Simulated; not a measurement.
Chalcopyrite AgGaSe2, treated with PBE-D4 (plane waves, PAW).

Run with plane-wave cutoff 520 eV, 8×8×8 k mesh, Fermi–Dirac smearing 0.01 eV, no spin polarisation, scalar-relativistic PAW data made under PBE.

Properties against volume:

Shape and atoms are relaxed at each volume.

```csv
V (Å³/atom),P (GPa),direct gap at Γ (eV),c (Å),a (Å)
23.561,2.61,0.443,10.792,5.910
24.052,1.23,0.386,10.914,5.938
24.543,0.00,0.332,11.023,5.969
25.033,-1.10,0.282,11.112,6.004
25.524,-2.08,0.236,11.209,6.036
```

A straight line through the gaps at Γ against ln V gives a volume deformation potential dE_g(Γ)/d ln V of -2.6 eV: the gap at Γ widens under compression.

Measured, for comparison: band gap 1.83 eV (temperature not stated, no zero-point or thermal correction, direct or pseudo-direct at Γ; as tabulated in Ghosh et al. (2024), arXiv:2401.16805).

Note: the bulk modulus comes from volumes at which shape and atoms were relaxed.

Spin–orbit coupling is not included.
